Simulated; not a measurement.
**Al₂H (doublet): HSE06, B2PLYP, RPA-PBE over a scan of the scale of all distances, 6-31G**

Aim: run Al₂H (doublet) with these functionals over a scan of the scale of all distances, and hold them against the top wave-function level at the same points.

Method: 6-31G, all electrons in the functionals, frozen cores in the correlation of double hybrids and RPA; program: unnamed code, Gaussian basis.

The runs, in order: HSE06, B2PLYP, RPA-PBE, at 0.870; 1.000; 1.119; 1.288; 1.493; 1.725; 2.012; 2.387.

19 further runs of the same task are left out: 1 for a known fault of the program, 1 for a mislabelled method, 14 that didn't finish, 3 set aside as unsound or not needed.

**1. What is computed**

The geometry derives from a PBE0/def2-TZVP stationary point (not a proven minimum). All distances are scaled together.

3 atoms, charge 0, spin multiplicity 2.

Atoms are counted from 1 here; the program's logs count them from 0.

Bond lengths: Al1–Al2 2.677 Å, Al1–H3 1.619 Å. Angles: Al2–Al1–H3 180.0°.

Geometry (Å):

```xyz
3

Al    0.00000    0.00000    0.35257
Al    0.00000    0.00000   -2.32437
H     0.00000    0.00000    1.97180
```

No dispersion term is added. HSE06 is the plane-wave form.

The geometry shown and the zero of energy belong to the point 1.000. The yardstick, FCI, and other wave-function levels (R restricted, U unrestricted, valence and pair active spaces) come from earlier runs.

**2. HSE06, 0.870**

in.yaml reads:

```yaml
crystal:
  periodic: [false, false, false]
  atoms:
    - {symbol: Al, position_ang: [0.000000, 0.000000, 0.306735]}
    - {symbol: Al, position_ang: [0.000000, 0.000000, -2.022201]}
    - {symbol: H, position_ang: [0.000000, 0.000000, 1.715465]}
basis:
  gaussian: {orbitals: 6-31G}
magnetization: {spin_polarized: true, initial_magnetization: 1}
hamiltonian: {xc: {name: HSE06}}
```

Command:

```
$ dft run in.yaml --threads 1 --pin off --events-out ev --progress --plain --max-ram 2393MiB
```

What it wrote:

```text
Functional definition: HSE06
  name "HSE06"
  cite "Heyd, Scuseria & Ernzerhof, J. Chem. Phys. 118, 8207 (2003) doi:10.1063/1.1564060"
  cite "Krukau, Vydrov, Izmaylov & Scuseria, J. Chem. Phys. 125, 224106 (2006) doi:10.1063/1.2404663"
  cite "Heyd & Scuseria, J. Chem. Phys. 120, 7274 (2004) doi:10.1063/1.1668634"
  cite "Ernzerhof & Perdew, J. Chem. Phys. 109, 3313 (1998) doi:10.1063/1.476928"
  cite "Perdew, Burke & Ernzerhof, Phys. Rev. Lett. 77, 3865 (1996) doi:10.1103/PhysRevLett.77.3865"
  parent pbe
  parameter a = 0.25
  parameter omega = 0.11/bohr
  # The whole range is PBE's own exchange, as in plane waves. The composition of these papers is wPBEh.
  exchange = pbe_x - a*pbe_x_sr(omega) + a*exact_x_sr(omega)
  correlation = pbe_c
308 factors; integrals over basis functions are off by at most 1.2e-4 eV
58 factors; integrals over basis functions are off by at most 5.0e-7 eV
mean field evaluation 1: about -13198.7223 eV, gradient 5.1e0 eV
mean field evaluation 2: about -13198.9512 eV, gradient 1.8e0 eV
mean field evaluation 4: about -13198.9820 eV, gradient 2.0e-1 eV
mean field evaluation 8: about -13198.9962 eV, gradient 1.1e-2 eV
mean field evaluation 16: about -13199.0295 eV, gradient 3.3e-1 eV
mean field evaluation 32: about -13198.9943 eV, gradient 2.4e-1 eV
mean field evaluation 64: about -13198.9959 eV, gradient 9.3e-2 eV
mean field evaluation 96: about -13198.1476 eV, gradient 6.0e-1 eV
mean field -13199.06098914 eV, -485.0565447059 hartree, gradient 1.3e-5 eV, S^2 1.224975; 18 other end points of the search recorded, 0 dependent functions left out
reference -13199.06102612 eV, -485.0565460651 hartree; 14, 13 occupied and 14, 15 virtual orbitals, 308 factors
Total energy: -13199.06102612 eV, -485.0565460651 hartree
```

Wall time 8 s (1 thread of Intel Xeon Platinum 8488C, shared host).

From the report: ⟨S²⟩ of the determinant 1.225 (pure doublet: 0.75).

**3. HSE06, 1.000**

in.yaml reads:

```yaml
crystal:
  periodic: [false, false, false]
  atoms:
    - {symbol: Al, position_ang: [0.000000, 0.000000, 0.352569]}
    - {symbol: Al, position_ang: [0.000000, 0.000000, -2.324369]}
    - {symbol: H, position_ang: [0.000000, 0.000000, 1.971799]}
basis:
  gaussian: {orbitals: 6-31G}
magnetization: {spin_polarized: true, initial_magnetization: 1}
hamiltonian: {xc: {name: HSE06}}
```

Same command.

What it wrote, cut to the lines that bear on the results:

```text
Functional definition: HSE06
  name "HSE06"
  cite "Heyd, Scuseria & Ernzerhof, J. Chem. Phys. 118, 8207 (2003) doi:10.1063/1.1564060"
  cite "Krukau, Vydrov, Izmaylov & Scuseria, J. Chem. Phys. 125, 224106 (2006) doi:10.1063/1.2404663"
  cite "Heyd & Scuseria, J. Chem. Phys. 120, 7274 (2004) doi:10.1063/1.1668634"
  cite "Ernzerhof & Perdew, J. Chem. Phys. 109, 3313 (1998) doi:10.1063/1.476928"
  cite "Perdew, Burke & Ernzerhof, Phys. Rev. Lett. 77, 3865 (1996) doi:10.1103/PhysRevLett.77.3865"
  parent pbe
[...]
  # The whole range is PBE's own exchange, as in plane waves. The composition of these papers is wPBEh.
[...]
308 factors; integrals over basis functions are off by at most 1.4e-4 eV
61 factors; integrals over basis functions are off by at most 7.2e-7 eV
[...]
mean field -13199.93310791 eV, -485.0885944797 hartree, gradient 6.6e-6 eV, S^2 0.752761; 2 other end points of the search recorded, 0 dependent functions left out
reference -13199.93314530 eV, -485.0885958536 hartree; 14, 13 occupied and 14, 15 virtual orbitals, 308 factors
Total energy: -13199.93314530 eV, -485.0885958536 hartree
```

Run time: 2 s. Hardware: 1 thread of Intel Xeon Platinum 8488C, shared host.

From the report: ⟨S²⟩ of the determinant 0.753 (pure doublet: 0.75).

**4. HSE06, 1.119**

in.yaml reads:

```yaml
crystal:
  periodic: [false, false, false]
  atoms:
    - {symbol: Al, position_ang: [0.000000, 0.000000, 0.394525]}
    - {symbol: Al, position_ang: [0.000000, 0.000000, -2.600969]}
    - {symbol: H, position_ang: [0.000000, 0.000000, 2.206443]}
basis:
  gaussian: {orbitals: 6-31G}
magnetization: {spin_polarized: true, initial_magnetization: 1}
hamiltonian: {xc: {name: HSE06}}
```

The command is unchanged.

What it wrote, cut to the lines that bear on the results:

```text
Functional definition: HSE06
  name "HSE06"
  cite "Heyd, Scuseria & Ernzerhof, J. Chem. Phys. 118, 8207 (2003) doi:10.1063/1.1564060"
  cite "Krukau, Vydrov, Izmaylov & Scuseria, J. Chem. Phys. 125, 224106 (2006) doi:10.1063/1.2404663"
  cite "Heyd & Scuseria, J. Chem. Phys. 120, 7274 (2004) doi:10.1063/1.1668634"
  cite "Ernzerhof & Perdew, J. Chem. Phys. 109, 3313 (1998) doi:10.1063/1.476928"
  cite "Perdew, Burke & Ernzerhof, Phys. Rev. Lett. 77, 3865 (1996) doi:10.1103/PhysRevLett.77.3865"
  parent pbe
[...]
  # The whole range is PBE's own exchange, as in plane waves. The composition of these papers is wPBEh.
[...]
308 factors; integrals over basis functions are off by at most 1.4e-4 eV
61 factors; integrals over basis functions are off by at most 7.2e-7 eV
[...]
mean field -13199.73042165 eV, -485.0811458968 hartree, gradient 1.8e-5 eV, S^2 0.751521; 2 other end points of the search recorded, 0 dependent functions left out
reference -13199.73045979 eV, -485.0811472987 hartree; 14, 13 occupied and 14, 15 virtual orbitals, 308 factors
Total energy: -13199.73045979 eV, -485.0811472987 hartree
```

Wall time 2.8 s (1 thread of Intel Xeon Platinum 8488C, shared host).

From the report: ⟨S²⟩ of the determinant 0.752 (pure doublet: 0.75).

From 1.000: +19.6 kJ/mol.

**5. HSE06, 1.288**

in.yaml reads:

```yaml
crystal:
  periodic: [false, false, false]
  atoms:
    - {symbol: Al, position_ang: [0.000000, 0.000000, 0.454109]}
    - {symbol: Al, position_ang: [0.000000, 0.000000, -2.993787]}
    - {symbol: H, position_ang: [0.000000, 0.000000, 2.539678]}
basis:
  gaussian: {orbitals: 6-31G}
magnetization: {spin_polarized: true, initial_magnetization: 1}
hamiltonian: {xc: {name: HSE06}}
```

Launched as before.

What it wrote, cut to the lines that bear on the results:

```text
Functional definition: HSE06
  name "HSE06"
  cite "Heyd, Scuseria & Ernzerhof, J. Chem. Phys. 118, 8207 (2003) doi:10.1063/1.1564060"
  cite "Krukau, Vydrov, Izmaylov & Scuseria, J. Chem. Phys. 125, 224106 (2006) doi:10.1063/1.2404663"
  cite "Heyd & Scuseria, J. Chem. Phys. 120, 7274 (2004) doi:10.1063/1.1668634"
  cite "Ernzerhof & Perdew, J. Chem. Phys. 109, 3313 (1998) doi:10.1063/1.476928"
  cite "Perdew, Burke & Ernzerhof, Phys. Rev. Lett. 77, 3865 (1996) doi:10.1103/PhysRevLett.77.3865"
  parent pbe
[...]
  # The whole range is PBE's own exchange, as in plane waves. The composition of these papers is wPBEh.
[...]
308 factors; integrals over basis functions are off by at most 1.5e-4 eV
62 factors; integrals over basis functions are off by at most 5.4e-7 eV
[...]
mean field -13198.95080380 eV, -485.0524954695 hartree, gradient 4.9e-5 eV, S^2 0.751550; 11 other end points of the search recorded, 0 dependent functions left out
reference -13198.95084281 eV, -485.0524969031 hartree; 14, 13 occupied and 14, 15 virtual orbitals, 308 factors
Total energy: -13198.95084281 eV, -485.0524969031 hartree
```

Run time: 5.5 s. Hardware: 1 thread of Intel Xeon Platinum 8488C, shared host.

From the report: ⟨S²⟩ of the determinant 0.752 (pure doublet: 0.75).

From 1.000: +94.8 kJ/mol.

**6. HSE06, 1.493**

in.yaml reads:

```yaml
crystal:
  periodic: [false, false, false]
  atoms:
    - {symbol: Al, position_ang: [0.000000, 0.000000, 0.526386]}
    - {symbol: Al, position_ang: [0.000000, 0.000000, -3.470282]}
    - {symbol: H, position_ang: [0.000000, 0.000000, 2.943896]}
basis:
  gaussian: {orbitals: 6-31G}
magnetization: {spin_polarized: true, initial_magnetization: 1}
hamiltonian: {xc: {name: HSE06}}
```

Launched as before.

What it wrote, cut to the lines that bear on the results:

```text
Functional definition: HSE06
  name "HSE06"
  cite "Heyd, Scuseria & Ernzerhof, J. Chem. Phys. 118, 8207 (2003) doi:10.1063/1.1564060"
  cite "Krukau, Vydrov, Izmaylov & Scuseria, J. Chem. Phys. 125, 224106 (2006) doi:10.1063/1.2404663"
  cite "Heyd & Scuseria, J. Chem. Phys. 120, 7274 (2004) doi:10.1063/1.1668634"
  cite "Ernzerhof & Perdew, J. Chem. Phys. 109, 3313 (1998) doi:10.1063/1.476928"
  cite "Perdew, Burke & Ernzerhof, Phys. Rev. Lett. 77, 3865 (1996) doi:10.1103/PhysRevLett.77.3865"
  parent pbe
[...]
  # The whole range is PBE's own exchange, as in plane waves. The composition of these papers is wPBEh.
[...]
308 factors; integrals over basis functions are off by at most 1.6e-4 eV
62 factors; integrals over basis functions are off by at most 5.6e-7 eV
[...]
mean field -13198.01103954 eV, -485.0179597700 hartree, gradient 5.3e-6 eV, S^2 0.752995; 12 other end points of the search recorded, 0 dependent functions left out
reference -13198.01107922 eV, -485.0179612281 hartree; 14, 13 occupied and 14, 15 virtual orbitals, 308 factors
Total energy: -13198.01107922 eV, -485.0179612281 hartree
```

It took 6.5 s on 1 thread of Intel Xeon Platinum 8488C, shared host.

From the report: ⟨S²⟩ of the determinant 0.753 (pure doublet: 0.75).

From 1.000: +185.5 kJ/mol.

**7. HSE06, 1.725**

in.yaml reads:

```yaml
crystal:
  periodic: [false, false, false]
  atoms:
    - {symbol: Al, position_ang: [0.000000, 0.000000, 0.608182]}
    - {symbol: Al, position_ang: [0.000000, 0.000000, -4.009536]}
    - {symbol: H, position_ang: [0.000000, 0.000000, 3.401354]}
basis:
  gaussian: {orbitals: 6-31G}
magnetization: {spin_polarized: true, initial_magnetization: 1}
hamiltonian: {xc: {name: HSE06}}
```

Same command.

What it wrote, cut to the lines that bear on the results:

```text
Functional definition: HSE06
  name "HSE06"
  cite "Heyd, Scuseria & Ernzerhof, J. Chem. Phys. 118, 8207 (2003) doi:10.1063/1.1564060"
  cite "Krukau, Vydrov, Izmaylov & Scuseria, J. Chem. Phys. 125, 224106 (2006) doi:10.1063/1.2404663"
  cite "Heyd & Scuseria, J. Chem. Phys. 120, 7274 (2004) doi:10.1063/1.1668634"
  cite "Ernzerhof & Perdew, J. Chem. Phys. 109, 3313 (1998) doi:10.1063/1.476928"
  cite "Perdew, Burke & Ernzerhof, Phys. Rev. Lett. 77, 3865 (1996) doi:10.1103/PhysRevLett.77.3865"
  parent pbe
[...]
  # The whole range is PBE's own exchange, as in plane waves. The composition of these papers is wPBEh.
[...]
308 factors; integrals over basis functions are off by at most 2.5e-4 eV
62 factors; integrals over basis functions are off by at most 6.4e-7 eV
[...]
mean field -13197.14900448 eV, -484.9862805658 hartree, gradient 2.3e-6 eV, S^2 0.837586; 20 other end points of the search recorded, 0 dependent functions left out
reference -13197.14904419 eV, -484.9862820250 hartree; 14, 13 occupied and 14, 15 virtual orbitals, 308 factors
Total energy: -13197.14904419 eV, -484.9862820250 hartree
```

It took 17 s on 1 thread of Intel Xeon Platinum 8488C, shared host.

From the report: ⟨S²⟩ of the determinant 0.838 (pure doublet: 0.75).

From 1.000: +268.6 kJ/mol.

**8. HSE06, 2.012**

in.yaml reads:

```yaml
crystal:
  periodic: [false, false, false]
  atoms:
    - {symbol: Al, position_ang: [0.000000, 0.000000, 0.709369]}
    - {symbol: Al, position_ang: [0.000000, 0.000000, -4.676630]}
    - {symbol: H, position_ang: [0.000000, 0.000000, 3.967260]}
basis:
  gaussian: {orbitals: 6-31G}
magnetization: {spin_polarized: true, initial_magnetization: 1}
hamiltonian: {xc: {name: HSE06}}
```

Same command.

What it wrote, cut to the lines that bear on the results:

```text
Functional definition: HSE06
  name "HSE06"
  cite "Heyd, Scuseria & Ernzerhof, J. Chem. Phys. 118, 8207 (2003) doi:10.1063/1.1564060"
  cite "Krukau, Vydrov, Izmaylov & Scuseria, J. Chem. Phys. 125, 224106 (2006) doi:10.1063/1.2404663"
  cite "Heyd & Scuseria, J. Chem. Phys. 120, 7274 (2004) doi:10.1063/1.1668634"
  cite "Ernzerhof & Perdew, J. Chem. Phys. 109, 3313 (1998) doi:10.1063/1.476928"
  cite "Perdew, Burke & Ernzerhof, Phys. Rev. Lett. 77, 3865 (1996) doi:10.1103/PhysRevLett.77.3865"
  parent pbe
[...]
  # The whole range is PBE's own exchange, as in plane waves. The composition of these papers is wPBEh.
[...]
309 factors; integrals over basis functions are off by at most 2.0e-4 eV
62 factors; integrals over basis functions are off by at most 1.7e-6 eV
[...]
mean field -13196.51754273 eV, -484.9630747746 hartree, gradient 2.8e-6 eV, S^2 1.226588; 14 other end points of the search recorded, 0 dependent functions left out
reference -13196.51758522 eV, -484.9630763359 hartree; 14, 13 occupied and 14, 15 virtual orbitals, 309 factors
Total energy: -13196.51758522 eV, -484.9630763359 hartree
```

It took 15 s on 1 thread of Intel Xeon Platinum 8488C, shared host.

From the report: ⟨S²⟩ of the determinant 1.227 (pure doublet: 0.75).

From 1.000: +329.6 kJ/mol.

**9. HSE06, 2.387**

in.yaml reads:

```yaml
crystal:
  periodic: [false, false, false]
  atoms:
    - {symbol: Al, position_ang: [0.000000, 0.000000, 0.841583]}
    - {symbol: Al, position_ang: [0.000000, 0.000000, -5.548268]}
    - {symbol: H, position_ang: [0.000000, 0.000000, 4.706685]}
basis:
  gaussian: {orbitals: 6-31G}
magnetization: {spin_polarized: true, initial_magnetization: 1}
hamiltonian: {xc: {name: HSE06}}
```

Same command.

What it wrote, cut to the lines that bear on the results:

```text
Functional definition: HSE06
  name "HSE06"
  cite "Heyd, Scuseria & Ernzerhof, J. Chem. Phys. 118, 8207 (2003) doi:10.1063/1.1564060"
  cite "Krukau, Vydrov, Izmaylov & Scuseria, J. Chem. Phys. 125, 224106 (2006) doi:10.1063/1.2404663"
  cite "Heyd & Scuseria, J. Chem. Phys. 120, 7274 (2004) doi:10.1063/1.1668634"
  cite "Ernzerhof & Perdew, J. Chem. Phys. 109, 3313 (1998) doi:10.1063/1.476928"
  cite "Perdew, Burke & Ernzerhof, Phys. Rev. Lett. 77, 3865 (1996) doi:10.1103/PhysRevLett.77.3865"
  parent pbe
[...]
  # The whole range is PBE's own exchange, as in plane waves. The composition of these papers is wPBEh.
[...]
309 factors; integrals over basis functions are off by at most 2.5e-4 eV
62 factors; integrals over basis functions are off by at most 9.2e-7 eV
[...]
mean field -13196.15714948 eV, -484.9498305668 hartree, gradient 3.5e-6 eV, S^2 1.603929; 24 other end points of the search recorded, 0 dependent functions left out
reference -13196.15719691 eV, -484.9498323099 hartree; 14, 13 occupied and 14, 15 virtual orbitals, 309 factors
Total energy: -13196.15719691 eV, -484.9498323099 hartree
```

It took 27 s on 1 thread of Intel Xeon Platinum 8488C, shared host.

From the report: ⟨S²⟩ of the determinant 1.604 (pure doublet: 0.75). The determinant is far from a pure spin state, so its energy mixes those of several spin states (harmless only where they are near-degenerate, as at dissociation).

From 1.000: +364.3 kJ/mol.

**10. B2PLYP, 0.870**

in.yaml reads:

```yaml
crystal:
  periodic: [false, false, false]
  atoms:
    - {symbol: Al, position_ang: [0.000000, 0.000000, 0.306735]}
    - {symbol: Al, position_ang: [0.000000, 0.000000, -2.022201]}
    - {symbol: H, position_ang: [0.000000, 0.000000, 1.715465]}
basis:
  gaussian: {orbitals: 6-31G}
magnetization: {spin_polarized: true, initial_magnetization: 1}
hamiltonian: {xc: {name: B2PLYP}}
correlation: {electrons: outside_noble_gas}
```

Same command.

What it wrote, cut to the lines that bear on the results:

```text
Functional definition: B2PLYP
  name "B2PLYP"
  cite "Grimme, J. Chem. Phys. 124, 034108 (2006) doi:10.1063/1.2148954"
  cite "Becke, Phys. Rev. A 38, 3098 (1988) doi:10.1103/PhysRevA.38.3098"
  cite "Lee, Yang & Parr, Phys. Rev. B 37, 785 (1988) doi:10.1103/PhysRevB.37.785"
[...]
308 factors; integrals over basis functions are off by at most 1.2e-4 eV
[...]
mean field -13198.02815903 eV, -485.0185888997 hartree, gradient 5.7e-6 eV, S^2 1.143264; 11 other end points of the search recorded, 0 dependent functions left out
10 core orbitals not correlated: weight in the atoms' cores, before any rotation towards them, 1.000 or more for the frozen orbitals, at most 0.000 for the correlated occupied ones
reference -13198.02828414 eV, -485.0185934972 hartree; 4, 3 occupied and 14, 15 virtual orbitals, 308 factors
second order -1.71231686 eV of doubles, -0.00000000 eV of singles
Total energy: -13198.49060969 eV, -485.0355836478 hartree
```

It took 4.7 s on 1 thread of Intel Xeon Platinum 8488C, shared host.

From the report: ⟨S²⟩ of the determinant 1.143 (pure doublet: 0.75).

**11. B2PLYP, 1.000**

in.yaml reads:

```yaml
crystal:
  periodic: [false, false, false]
  atoms:
    - {symbol: Al, position_ang: [0.000000, 0.000000, 0.352569]}
    - {symbol: Al, position_ang: [0.000000, 0.000000, -2.324369]}
    - {symbol: H, position_ang: [0.000000, 0.000000, 1.971799]}
basis:
  gaussian: {orbitals: 6-31G}
magnetization: {spin_polarized: true, initial_magnetization: 1}
hamiltonian: {xc: {name: B2PLYP}}
correlation: {electrons: outside_noble_gas}
```

The command is unchanged.

What it wrote, cut to the lines that bear on the results:

```text
Functional definition: B2PLYP
  name "B2PLYP"
  cite "Grimme, J. Chem. Phys. 124, 034108 (2006) doi:10.1063/1.2148954"
  cite "Becke, Phys. Rev. A 38, 3098 (1988) doi:10.1103/PhysRevA.38.3098"
  cite "Lee, Yang & Parr, Phys. Rev. B 37, 785 (1988) doi:10.1103/PhysRevB.37.785"
[...]
308 factors; integrals over basis functions are off by at most 1.4e-4 eV
[...]
mean field -13198.89721678 eV, -485.0505261827 hartree, gradient 2.9e-6 eV, S^2 0.753092; 2 other end points of the search recorded, 0 dependent functions left out
10 core orbitals not correlated: weight in the atoms' cores, before any rotation towards them, 1.000 or more for the frozen orbitals, at most 0.000 for the correlated occupied ones
reference -13198.89734722 eV, -485.0505309764 hartree; 4, 3 occupied and 14, 15 virtual orbitals, 308 factors
second order -2.02419477 eV of doubles, -0.00000000 eV of singles
Total energy: -13199.44387981 eV, -485.0706156785 hartree
```

Wall time 1.3 s (1 thread of Intel Xeon Platinum 8488C, shared host).

From the report: ⟨S²⟩ of the determinant 0.753 (pure doublet: 0.75).

**12. B2PLYP, 1.119**

in.yaml reads:

```yaml
crystal:
  periodic: [false, false, false]
  atoms:
    - {symbol: Al, position_ang: [0.000000, 0.000000, 0.394525]}
    - {symbol: Al, position_ang: [0.000000, 0.000000, -2.600969]}
    - {symbol: H, position_ang: [0.000000, 0.000000, 2.206443]}
basis:
  gaussian: {orbitals: 6-31G}
magnetization: {spin_polarized: true, initial_magnetization: 1}
hamiltonian: {xc: {name: B2PLYP}}
correlation: {electrons: outside_noble_gas}
```

Launched as before.

What it wrote, cut to the lines that bear on the results:

```text
Functional definition: B2PLYP
  name "B2PLYP"
  cite "Grimme, J. Chem. Phys. 124, 034108 (2006) doi:10.1063/1.2148954"
  cite "Becke, Phys. Rev. A 38, 3098 (1988) doi:10.1103/PhysRevA.38.3098"
  cite "Lee, Yang & Parr, Phys. Rev. B 37, 785 (1988) doi:10.1103/PhysRevB.37.785"
[...]
308 factors; integrals over basis functions are off by at most 1.4e-4 eV
[...]
mean field -13198.69370296 eV, -485.0430471877 hartree, gradient 3.6e-6 eV, S^2 0.751315; 6 other end points of the search recorded, 0 dependent functions left out
10 core orbitals not correlated: weight in the atoms' cores, before any rotation towards them, 1.000 or more for the frozen orbitals, at most 0.000 for the correlated occupied ones
reference -13198.69383734 eV, -485.0430521261 hartree; 4, 3 occupied and 14, 15 virtual orbitals, 308 factors
second order -2.14068024 eV of doubles, -0.00000000 eV of singles
Total energy: -13199.27182100 eV, -485.0642926340 hartree
```

Wall time 1.8 s (1 thread of Intel Xeon Platinum 8488C, shared host).

From the report: ⟨S²⟩ of the determinant 0.751 (pure doublet: 0.75).

From 1.000: +16.6 kJ/mol.

**13. B2PLYP, 1.288**

in.yaml reads:

```yaml
crystal:
  periodic: [false, false, false]
  atoms:
    - {symbol: Al, position_ang: [0.000000, 0.000000, 0.454109]}
    - {symbol: Al, position_ang: [0.000000, 0.000000, -2.993787]}
    - {symbol: H, position_ang: [0.000000, 0.000000, 2.539678]}
basis:
  gaussian: {orbitals: 6-31G}
magnetization: {spin_polarized: true, initial_magnetization: 1}
hamiltonian: {xc: {name: B2PLYP}}
correlation: {electrons: outside_noble_gas}
```

Same command.

What it wrote, cut to the lines that bear on the results:

```text
Functional definition: B2PLYP
  name "B2PLYP"
  cite "Grimme, J. Chem. Phys. 124, 034108 (2006) doi:10.1063/1.2148954"
  cite "Becke, Phys. Rev. A 38, 3098 (1988) doi:10.1103/PhysRevA.38.3098"
  cite "Lee, Yang & Parr, Phys. Rev. B 37, 785 (1988) doi:10.1103/PhysRevB.37.785"
[...]
308 factors; integrals over basis functions are off by at most 1.5e-4 eV
[...]
mean field -13198.01149852 eV, -485.0179766372 hartree, gradient 1.6e-6 eV, S^2 0.751194; 6 other end points of the search recorded, 0 dependent functions left out
10 core orbitals not correlated: weight in the atoms' cores, before any rotation towards them, 1.000 or more for the frozen orbitals, at most 0.000 for the correlated occupied ones
reference -13198.01163919 eV, -485.0179818068 hartree; 4, 3 occupied and 14, 15 virtual orbitals, 308 factors
second order -2.06416092 eV of doubles, -0.00000000 eV of singles
Total energy: -13198.56896264 eV, -485.0384630657 hartree
```

Wall time 1.5 s (1 thread of Intel Xeon Platinum 8488C, shared host).

From the report: ⟨S²⟩ of the determinant 0.751 (pure doublet: 0.75).

From 1.000: +84.4 kJ/mol.

[end of part 1 of 2]
